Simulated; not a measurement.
A calculation on α-quartz (SiO2) returned lattice constant a 5.009 Å, lattice parameter c 5.488 Å, cohesive energy 4.65 eV/atom.

For reference: lattice constant a 4.914 Å (measured, 298 K, not corrected to a static lattice; as tabulated in Sutter and Yavaş (2016), arXiv:1612.07049); lattice parameter c 5.405 Å (measured, 298 K, no zero-point or thermal correction; as tabulated in Sutter and Yavaş (2016), arXiv:1612.07049); cohesive energy 6.45 ± 0.03 eV/atom (worked out here from tabulated enthalpies at 298 K, copied from a table, unchecked, brought to a static lattice with a Debye model, atoms in their spin–orbit ground levels; inputs from the CRC Handbook).

Question: Which level of theory produced these numbers?
A) rVV10
B) LDA
C) PBEsol
D) Hartree–Fock

Answer: D, Hartree–Fock

The others give: LDA 4.866 Å, 5.365 Å, 7.43 eV/atom; PBEsol 4.951 Å, 5.441 Å, 6.76 eV/atom; rVV10 4.920 Å, 5.432 Å, 6.41 eV/atom.

Unless a cell is named, each level is at its own relaxed cell (Hartree–Fock 13.25, LDA 12.22, PBEsol 12.83, rVV10 12.65 Å³/atom).

The program's density-functional and Hartree–Fock values are scalar-relativistic unless marked +SOC, with PAW data made under PBE.
